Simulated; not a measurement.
# CNS (doublet): one geometry, many settings at a displaced geometry (v2), part 2 of 2

Gaussian basis; the settings change from run to run. Earlier steps stand in the parts before.

### Step 5. MRCISD+Q(relaxed)(3,8)/6-31G

in.yaml reads:

```yaml
crystal:
  periodic: [false, false, false]
  atoms:
    - {symbol: N, position_ang: [0.084376, 0.005225, -1.327702]}
    - {symbol: C, position_ang: [-0.080498, 0.013599, -0.141509]}
    - {symbol: S, position_ang: [-0.003878, -0.018825, 1.469211]}
basis:
  gaussian: {orbitals: 6-31G}
magnetization: {spin_polarized: false, initial_magnetization: 1}
correlation: {method: fic_mrcisd_q_relaxed, electrons: valence, active_space: {window: {electrons: 3, orbitals: 8}, states: [{multiplicity: 2, weights: [0.5, 1, 1, 1]}]}}
```

On the command line:

```
$ dft run in.yaml --threads 1 --pin off --events-out ev --progress --plain --max-ram 2393MiB
```

Log:

```text
Functional definition: HF
  name "HF"
  cite "Fock, Z. Phys. 61, 126 (1930) doi:10.1007/BF01340294"
  parent pbe
  exchange = exact_x
  correlation = 0
658 factors; integrals over basis functions are off by at most 5.0e-8 eV
mean field evaluation 1: about -13322.4639 eV, gradient 2.8e1 eV
mean field evaluation 2: about -13322.6833 eV, gradient 2.8e1 eV
mean field evaluation 4: about -13325.1482 eV, gradient 3.3e0 eV
mean field evaluation 8: about -13325.3102 eV, gradient 2.9e-1 eV
mean field evaluation 16: about -13324.5470 eV, gradient 1.0e1 eV
mean field evaluation 32: about -13325.3009 eV, gradient 9.0e-2 eV
mean field evaluation 64: about -13325.3107 eV, gradient 2.2e-2 eV
mean field -13325.31279471 eV, -489.6962129840 hartree, gradient 2.2e-6 eV, S^2 0.750000; 6 other end points of the search recorded, 0 dependent functions left out
reference -13325.31279471 eV, -489.6962129840 hartree; 15, 14 occupied and 16, 17 virtual orbitals, 658 factors
state -13325.77998216 eV, -489.7133818061 hartree
state -13325.67736066 eV, -489.7096105356 hartree
state -13319.54813173 eV, -489.4843655272 hartree
state -13319.49914890 eV, -489.4825654412 hartree
contracted CI cycle   1: correlation 0.00000000 eV, 0.0000000000 hartree, residual 1.93e1 eV
contracted CI cycle   2: correlation -5.46038187 eV, -0.2006653325 hartree, residual 4.08e0 eV
contracted CI cycle   3: correlation -5.79516646 eV, -0.2129684395 hartree, residual 1.82e0 eV
contracted CI cycle   4: correlation -5.85889607 eV, -0.2153104594 hartree, residual 8.49e-1 eV
contracted CI cycle   5: correlation -5.87549151 eV, -0.2159203303 hartree, residual 3.86e-1 eV
contracted CI cycle   6: correlation -5.87862336 eV, -0.2160354238 hartree, residual 1.62e-1 eV
contracted CI cycle   7: correlation -5.87909769 eV, -0.2160528552 hartree, residual 7.79e-2 eV
contracted CI cycle   8: correlation -5.87919462 eV, -0.2160564173 hartree, residual 3.17e-2 eV
contracted CI cycle   9: correlation -5.87921402 eV, -0.2160571303 hartree, residual 1.33e-2 eV
contracted CI cycle  10: correlation -5.87921755 eV, -0.2160572597 hartree, residual 5.33e-3 eV
contracted CI cycle  11: correlation -5.87921815 eV, -0.2160572819 hartree, residual 2.13e-3 eV
contracted CI cycle  12: correlation -5.87921824 eV, -0.2160572853 hartree, residual 8.20e-4 eV
contracted CI cycle  13: correlation -5.87921826 eV, -0.2160572858 hartree, residual 3.34e-4 eV
state -13325.77998216 eV, -489.7133818061 hartree; corrected -13332.57466346 eV, -489.9630817386 hartree
contracted CI cycle   1: correlation 0.00000000 eV, 0.0000000000 hartree, residual 1.93e1 eV
contracted CI cycle   2: correlation -5.49424531 eV, -0.2019097912 hartree, residual 4.09e0 eV
contracted CI cycle   3: correlation -5.83551177 eV, -0.2144511021 hartree, residual 1.86e0 eV
contracted CI cycle   4: correlation -5.90235159 eV, -0.2169074203 hartree, residual 8.87e-1 eV
contracted CI cycle   5: correlation -5.92060166 eV, -0.2175780978 hartree, residual 4.09e-1 eV
contracted CI cycle   6: correlation -5.92405730 eV, -0.2177050901 hartree, residual 1.70e-1 eV
contracted CI cycle   7: correlation -5.92457547 eV, -0.2177241327 hartree, residual 8.05e-2 eV
contracted CI cycle   8: correlation -5.92467769 eV, -0.2177278890 hartree, residual 3.33e-2 eV
contracted CI cycle   9: correlation -5.92469901 eV, -0.2177286728 hartree, residual 1.41e-2 eV
contracted CI cycle  10: correlation -5.92470300 eV, -0.2177288195 hartree, residual 5.79e-3 eV
contracted CI cycle  11: correlation -5.92470371 eV, -0.2177288453 hartree, residual 2.36e-3 eV
contracted CI cycle  12: correlation -5.92470382 eV, -0.2177288494 hartree, residual 8.92e-4 eV
contracted CI cycle  13: correlation -5.92470383 eV, -0.2177288500 hartree, residual 3.40e-4 eV
state -13325.67736066 eV, -489.7096105356 hartree; corrected -13332.57144383 eV, -489.9629634194 hartree
contracted CI cycle   1: correlation 0.00000000 eV, 0.0000000000 hartree, residual 1.91e1 eV
contracted CI cycle   2: correlation -5.41298486 eV, -0.1989235246 hartree, residual 4.24e0 eV
contracted CI cycle   3: correlation -5.84952942 eV, -0.2149662413 hartree, residual 2.59e0 eV
contracted CI cycle   4: correlation -5.97174992 eV, -0.2194577616 hartree, residual 1.64e0 eV
contracted CI cycle   5: correlation -5.72078221 eV, -0.2102348687 hartree, residual 3.96e0 eV
contracted CI cycle   6: correlation -5.92382237 eV, -0.2176964569 hartree, residual 1.40e0 eV
contracted CI cycle   7: correlation -5.95851102 eV, -0.2189712410 hartree, residual 9.47e-1 eV
contracted CI cycle   8: correlation -5.98220594 eV, -0.2198420133 hartree, residual 7.58e-1 eV
contracted CI cycle   9: correlation -6.00978466 eV, -0.2208555126 hartree, residual 1.08e0 eV
contracted CI cycle  10: correlation -5.97567303 eV, -0.2196019335 hartree, residual 1.25e0 eV
contracted CI cycle  11: correlation -5.99261615 eV, -0.2202245817 hartree, residual 5.24e-1 eV
contracted CI cycle  12: correlation -6.00284499 eV, -0.2206004843 hartree, residual 4.60e-1 eV
contracted CI cycle  13: correlation -6.00929603 eV, -0.2208375559 hartree, residual 3.09e-1 eV
contracted CI cycle  14: correlation -6.01180296 eV, -0.2209296839 hartree, residual 3.74e-1 eV
contracted CI cycle  15: correlation -6.02239765 eV, -0.2213190314 hartree, residual 1.06e0 eV
contracted CI cycle  16: correlation -6.01123364 eV, -0.2209087616 hartree, residual 2.63e-1 eV
contracted CI cycle  17: correlation -6.01249874 eV, -0.2209552533 hartree, residual 1.54e-1 eV
contracted CI cycle  18: correlation -6.01290133 eV, -0.2209700480 hartree, residual 9.21e-2 eV
contracted CI cycle  19: correlation -6.01306248 eV, -0.2209759705 hartree, residual 5.22e-2 eV
contracted CI cycle  20: correlation -6.01318046 eV, -0.2209803059 hartree, residual 5.58e-2 eV
contracted CI cycle  21: correlation -6.01303314 eV, -0.2209748921 hartree, residual 9.75e-2 eV
contracted CI cycle  22: correlation -6.01309730 eV, -0.2209772498 hartree, residual 2.83e-2 eV
contracted CI cycle  23: correlation -6.01311642 eV, -0.2209779525 hartree, residual 1.37e-2 eV
contracted CI cycle  24: correlation -6.01311993 eV, -0.2209780818 hartree, residual 8.72e-3 eV
contracted CI cycle  25: correlation -6.01312235 eV, -0.2209781705 hartree, residual 8.76e-3 eV
contracted CI cycle  26: correlation -6.01311622 eV, -0.2209779453 hartree, residual 2.91e-2 eV
contracted CI cycle  27: correlation -6.01312141 eV, -0.2209781359 hartree, residual 5.30e-3 eV
contracted CI cycle  28: correlation -6.01312202 eV, -0.2209781582 hartree, residual 3.88e-3 eV
contracted CI cycle  29: correlation -6.01312227 eV, -0.2209781674 hartree, residual 2.28e-3 eV
contracted CI cycle  30: correlation -6.01312247 eV, -0.2209781750 hartree, residual 2.28e-3 eV
contracted CI cycle  31: correlation -6.01312284 eV, -0.2209781885 hartree, residual 3.90e-3 eV
contracted CI cycle  32: correlation -6.01312233 eV, -0.2209781700 hartree, residual 3.78e-3 eV
contracted CI cycle  33: correlation -6.01312253 eV, -0.2209781773 hartree, residual 1.52e-3 eV
contracted CI cycle  34: correlation -6.01312259 eV, -0.2209781794 hartree, residual 1.08e-3 eV
contracted CI cycle  35: correlation -6.01312262 eV, -0.2209781803 hartree, residual 6.86e-4 eV
contracted CI cycle  36: correlation -6.01312263 eV, -0.2209781807 hartree, residual 5.82e-4 eV
contracted CI cycle  37: correlation -6.01312251 eV, -0.2209781763 hartree, residual 8.87e-3 eV
contracted CI cycle  38: correlation -6.01312262 eV, -0.2209781806 hartree, residual 3.74e-4 eV
contracted CI cycle  39: correlation -6.01312263 eV, -0.2209781807 hartree, residual 2.68e-4 eV
contracted CI cycle  40: correlation -6.01312263 eV, -0.2209781808 hartree, residual 1.38e-4 eV
contracted CI cycle  41: correlation -6.01312263 eV, -0.2209781808 hartree, residual 1.36e-4 eV
contracted CI cycle  42: correlation -6.01312263 eV, -0.2209781808 hartree, residual 1.30e-4 eV
contracted CI cycle  43: correlation -6.01312263 eV, -0.2209781808 hartree, residual 1.22e-4 eV
contracted CI cycle  44: correlation -6.01312263 eV, -0.2209781808 hartree, residual 5.70e-5 eV
contracted CI cycle  45: correlation -6.01312263 eV, -0.2209781808 hartree, residual 3.32e-5 eV
state -13319.54813173 eV, -489.4843655272 hartree; corrected -13327.20304241 eV, -489.7656783060 hartree
contracted CI cycle   1: correlation -0.00000000 eV, -0.0000000000 hartree, residual 1.91e1 eV
contracted CI cycle   2: correlation -5.44999390 eV, -0.2002835815 hartree, residual 4.26e0 eV
contracted CI cycle   3: correlation -5.89192812 eV, -0.2165243647 hartree, residual 3.63e0 eV
contracted CI cycle   4: correlation -6.16652232 eV, -0.2266155155 hartree, residual 2.85e0 eV
contracted CI cycle   5: correlation -5.81363829 eV, -0.2136472665 hartree, residual 2.79e0 eV
contracted CI cycle   6: correlation -5.94109291 eV, -0.2183311373 hartree, residual 1.76e0 eV
contracted CI cycle   7: correlation -6.00814414 eV, -0.2207952248 hartree, residual 1.55e0 eV
contracted CI cycle   8: correlation -6.15631683 eV, -0.2262404705 hartree, residual 4.26e0 eV
contracted CI cycle   9: correlation -5.98796214 eV, -0.2200535500 hartree, residual 1.28e0 eV
contracted CI cycle  10: correlation -6.01857929 eV, -0.2211787092 hartree, residual 1.18e0 eV
contracted CI cycle  11: correlation -6.05940716 eV, -0.2226791058 hartree, residual 1.07e0 eV
contracted CI cycle  12: correlation -5.98276651 eV, -0.2198626139 hartree, residual 4.28e0 eV
contracted CI cycle  13: correlation -6.04237489 eV, -0.2220531815 hartree, residual 8.32e-1 eV
contracted CI cycle  14: correlation -6.06137802 eV, -0.2227515335 hartree, residual 7.19e-1 eV
contracted CI cycle  15: correlation -6.07423887 eV, -0.2232241613 hartree, residual 6.37e-1 eV
contracted CI cycle  16: correlation -6.04498977 eV, -0.2221492767 hartree, residual 1.75e0 eV
contracted CI cycle  17: correlation -6.06756626 eV, -0.2229789474 hartree, residual 5.57e-1 eV
contracted CI cycle  18: correlation -6.07281275 eV, -0.2231717522 hartree, residual 4.53e-1 eV
contracted CI cycle  19: correlation -6.07782839 eV, -0.2233560736 hartree, residual 4.55e-1 eV
contracted CI cycle  20: correlation -6.07088737 eV, -0.2231009959 hartree, residual 5.23e-1 eV
contracted CI cycle  21: correlation -6.07521779 eV, -0.2232601358 hartree, residual 3.20e-1 eV
contracted CI cycle  22: correlation -6.07678696 eV, -0.2233178018 hartree, residual 1.53e-1 eV
contracted CI cycle  23: correlation -6.07756925 eV, -0.2233465504 hartree, residual 2.81e-1 eV
contracted CI cycle  24: correlation -6.07581827 eV, -0.2232822030 hartree, residual 3.66e-1 eV
contracted CI cycle  25: correlation -6.07710822 eV, -0.2233296079 hartree, residual 9.04e-2 eV
contracted CI cycle  26: correlation -6.07724954 eV, -0.2233348014 hartree, residual 5.54e-2 eV
contracted CI cycle  27: correlation -6.07735345 eV, -0.2233386199 hartree, residual 8.24e-2 eV
contracted CI cycle  28: correlation -6.07720286 eV, -0.2233330859 hartree, residual 9.79e-2 eV
contracted CI cycle  29: correlation -6.07729060 eV, -0.2233363100 hartree, residual 3.59e-2 eV
contracted CI cycle  30: correlation -6.07731337 eV, -0.2233371471 hartree, residual 2.34e-2 eV
contracted CI cycle  31: correlation -6.07734463 eV, -0.2233382956 hartree, residual 3.58e-2 eV
contracted CI cycle  32: correlation -6.07730112 eV, -0.2233366968 hartree, residual 5.80e-2 eV
contracted CI cycle  33: correlation -6.07732211 eV, -0.2233374681 hartree, residual 1.68e-2 eV
contracted CI cycle  34: correlation -6.07733046 eV, -0.2233377750 hartree, residual 1.78e-2 eV
contracted CI cycle  35: correlation -6.07733922 eV, -0.2233380970 hartree, residual 1.90e-2 eV
contracted CI cycle  36: correlation -6.07732339 eV, -0.2233375151 hartree, residual 2.87e-2 eV
contracted CI cycle  37: correlation -6.07733408 eV, -0.2233379081 hartree, residual 1.48e-2 eV
contracted CI cycle  38: correlation -6.07733817 eV, -0.2233380585 hartree, residual 1.36e-2 eV
contracted CI cycle  39: correlation -6.07734407 eV, -0.2233382753 hartree, residual 1.76e-2 eV
contracted CI cycle  40: correlation -6.07733518 eV, -0.2233379486 hartree, residual 1.81e-2 eV
contracted CI cycle  41: correlation -6.07734091 eV, -0.2233381589 hartree, residual 1.19e-2 eV
contracted CI cycle  42: correlation -6.07734376 eV, -0.2233382637 hartree, residual 6.46e-3 eV
contracted CI cycle  43: correlation -6.07734500 eV, -0.2233383092 hartree, residual 1.05e-2 eV
contracted CI cycle  44: correlation -6.07733979 eV, -0.2233381178 hartree, residual 2.66e-2 eV
contracted CI cycle  45: correlation -6.07734442 eV, -0.2233382879 hartree, residual 5.03e-3 eV
contracted CI cycle  46: correlation -6.07734492 eV, -0.2233383063 hartree, residual 3.28e-3 eV
contracted CI cycle  47: correlation -6.07734522 eV, -0.2233383175 hartree, residual 3.86e-3 eV
contracted CI cycle  48: correlation -6.07734447 eV, -0.2233382901 hartree, residual 1.08e-2 eV
contracted CI cycle  49: correlation -6.07734509 eV, -0.2233383127 hartree, residual 2.72e-3 eV
contracted CI cycle  50: correlation -6.07734524 eV, -0.2233383183 hartree, residual 1.77e-3 eV
contracted CI cycle  51: correlation -6.07734535 eV, -0.2233383224 hartree, residual 1.53e-3 eV
contracted CI cycle  52: correlation -6.07734462 eV, -0.2233382952 hartree, residual 2.07e-2 eV
contracted CI cycle  53: correlation -6.07734530 eV, -0.2233383204 hartree, residual 1.64e-3 eV
contracted CI cycle  54: correlation -6.07734535 eV, -0.2233383224 hartree, residual 1.32e-3 eV
contracted CI cycle  55: correlation -6.07734539 eV, -0.2233383236 hartree, residual 9.91e-4 eV
contracted CI cycle  56: correlation -6.07741079 eV, -0.2233407272 hartree, residual 2.14e0 eV
contracted CI cycle  57: correlation -6.07734538 eV, -0.2233383233 hartree, residual 1.12e-3 eV
contracted CI cycle  58: correlation -6.07734539 eV, -0.2233383238 hartree, residual 6.84e-4 eV
contracted CI cycle  59: correlation -6.07734540 eV, -0.2233383242 hartree, residual 4.59e-4 eV
contracted CI cycle  60: correlation -6.07734541 eV, -0.2233383245 hartree, residual 4.11e-4 eV
contracted CI cycle  61: correlation -6.07734540 eV, -0.2233383241 hartree, residual 8.17e-4 eV
contracted CI cycle  62: correlation -6.07734541 eV, -0.2233383243 hartree, residual 2.78e-4 eV
contracted CI cycle  63: correlation -6.07734541 eV, -0.2233383244 hartree, residual 2.19e-4 eV
contracted CI cycle  64: correlation -6.07734541 eV, -0.2233383244 hartree, residual 1.49e-4 eV
contracted CI cycle  65: correlation -6.07734540 eV, -0.2233383241 hartree, residual 1.79e-3 eV
contracted CI cycle  66: correlation -6.07734541 eV, -0.2233383244 hartree, residual 1.59e-4 eV
contracted CI cycle  67: correlation -6.07734541 eV, -0.2233383244 hartree, residual 8.55e-5 eV
contracted CI cycle  68: correlation -6.07734541 eV, -0.2233383244 hartree, residual 6.64e-5 eV
contracted CI cycle  69: correlation -6.07734541 eV, -0.2233383244 hartree, residual 5.66e-5 eV
contracted CI cycle  70: correlation -6.07734541 eV, -0.2233383244 hartree, residual 8.72e-5 eV
contracted CI cycle  71: correlation -6.07734541 eV, -0.2233383244 hartree, residual 3.39e-5 eV
state -13319.49914890 eV, -489.4825654412 hartree; corrected -13327.48694133 eV, -489.7761113987 hartree
an earlier search ended where averaged states of different weights were degenerate, so these states were given the mean of their weights and the orbitals were optimised with it; in the result, neighbours among these states lie up to 1.0e-1 eV apart
Total energy: -13329.58558978 eV, -489.8532353066 hartree
```

It took 23 s on 1 thread of Arm Neoverse V1, shared host.

From the report: 112 determinants; active occupations (of the averaged states) 1.24, 1.14, 0.38, 0.23, 0.00, 0.00, 0.00, 0.00.

### Step 6. NEVPT2(3,7)/cc-pVDZ

in.yaml reads:

```yaml
crystal:
  periodic: [false, false, false]
  atoms:
    - {symbol: N, position_ang: [0.084376, 0.005225, -1.327702]}
    - {symbol: C, position_ang: [-0.080498, 0.013599, -0.141509]}
    - {symbol: S, position_ang: [-0.003878, -0.018825, 1.469211]}
basis:
  gaussian: {orbitals: cc-pVDZ}
magnetization: {spin_polarized: false, initial_magnetization: 1}
correlation: {method: sc_nevpt2, electrons: valence, active_space: {window: {electrons: 3, orbitals: 7}, states: [{multiplicity: 2, weights: [1, 0.5, 1, 0.5]}]}}
```

Same command.

Log:

```text
Functional definition: HF
  name "HF"
  cite "Fock, Z. Phys. 61, 126 (1930) doi:10.1007/BF01340294"
  parent pbe
  exchange = exact_x
  correlation = 0
841 factors; integrals over basis functions are off by at most 1.6e-7 eV
mean field evaluation 1: about -13325.6864 eV, gradient 2.7e1 eV
mean field evaluation 2: about -13325.6914 eV, gradient 2.7e1 eV
mean field evaluation 4: about -13327.9676 eV, gradient 3.2e0 eV
mean field evaluation 8: about -13328.1228 eV, gradient 2.4e-1 eV
mean field evaluation 16: about -13327.3610 eV, gradient 1.1e1 eV
mean field evaluation 32: about -13328.1028 eV, gradient 1.3e-2 eV
mean field evaluation 64: about -13328.1141 eV, gradient 1.1e-1 eV
mean field evaluation 96: about -13328.1029 eV, gradient 1.9e-6 eV
mean field -13328.12379304 eV, -489.7995152673 hartree, gradient 2.3e-6 eV, S^2 0.750000; 8 other end points of the search recorded, 0 dependent functions left out
reference -13328.12379304 eV, -489.7995152673 hartree; 15, 14 occupied and 31, 32 virtual orbitals, 841 factors
state -13328.90344639 eV, -489.8281669995 hartree
state -13327.55973955 eV, -489.7787866839 hartree
state -13322.81016326 eV, -489.6042429746 hartree
state -13322.09968902 eV, -489.5781335280 hartree
state -13328.90344639 eV, -489.8281669995 hartree; corrected -13338.59521826 eV, -490.1843330465 hartree
state -13327.55973955 eV, -489.7787866839 hartree; corrected -13337.33659642 eV, -490.1380795469 hartree
state -13322.81016326 eV, -489.6042429746 hartree; corrected -13332.27939767 eV, -489.9522309210 hartree
state -13322.09968902 eV, -489.5781335280 hartree; corrected -13331.42859027 eV, -489.9209643254 hartree
state -13328.79225004 eV, -489.8240806092 hartree
state -13328.34657941 eV, -489.8077025156 hartree
state -13322.36330850 eV, -489.5878213653 hartree
state -13322.26235814 eV, -489.5841115081 hartree
state -13328.79225004 eV, -489.8240806092 hartree; corrected -13338.24825747 eV, -490.1715824728 hartree
state -13328.34657941 eV, -489.8077025156 hartree; corrected -13337.82307076 eV, -490.1559571492 hartree
state -13322.36330850 eV, -489.5878213653 hartree; corrected -13332.16766232 eV, -489.9481247225 hartree
state -13322.26235814 eV, -489.5841115081 hartree; corrected -13331.97404132 eV, -489.9410092821 hartree
state -13328.79225004 eV, -489.8240806092 hartree; corrected -13338.24825747 eV, -490.1715824728 hartree
state -13328.34657941 eV, -489.8077025156 hartree; corrected -13337.82307076 eV, -490.1559571492 hartree
state -13322.36330850 eV, -489.5878213653 hartree; corrected -13332.16766232 eV, -489.9481247225 hartree
state -13322.26235814 eV, -489.5841115081 hartree; corrected -13331.97404132 eV, -489.9410092821 hartree
WARN: the results are in doubt because another end's mean lies 0.028 eV lower, and its corrected mean 0.019 eV higher
Total energy: -13335.10482528 eV, -490.0560634703 hartree
In doubt: another end's mean lies 0.028 eV lower, and its corrected mean 0.019 eV higher
```

It took 39 s on 1 thread of Arm Neoverse V1, shared host.

From the report: 147 determinants; active occupations (of the averaged states) 1.43, 1.03, 0.33, 0.21, 0.00, 0.00, 0.00. Mind the lines of doubt at the end of the log.

### Step 7. The runs in one table

Where basis and cores are those of an earlier UCCSDT(Q)/cc-pVDZ run (-13340.0269 eV), and the state is the same kind, the miss against it is given. † marks a result that the program doubts.

```
                                                level         correlated  functions  energy (eV)  from UCCSDT(Q) (meV)   time
        NEVPT2(5,4)/cc-pVDZ (beside a point charge) †  outside noble gas         46  -13339.0828                        3.7 s
                               BCCD(T) on UHF/cc-pVDZ  outside noble gas         46  -13339.9500                  76.9    2 s
                               CCSD(T) on UHF/cc-pVDZ  outside noble gas         46  -13339.9348                  92.1   11 s
MRCISD+Q(relaxed)(3,8)/6-31G (mean of several states)            valence         31  -13329.5856                         23 s
       NEVPT2(3,7)/cc-pVDZ (mean of several states) †            valence         46  -13335.1048                         39 s
```

### Step 8. Summary of results

This closing draws on all 2 parts.

| quantity | value |
| --- | --- |
| runs | 5 |
| quickest | BCCD(T) on UHF/cc-pVDZ, 2 s |
| slowest | NEVPT2(3,7)/cc-pVDZ (mean of several states) †, 39 s |

**Reading.** Total energies in different bases, with other cores or another treatment of relativity can't be set against each other. NEVPT2(3,7)/cc-pVDZ (mean of several states) † took 20 times as long as BCCD(T) on UHF/cc-pVDZ; the jobs differ in more than the method. Among the correlated runs with a miss given, it spans +77 to +92 meV.
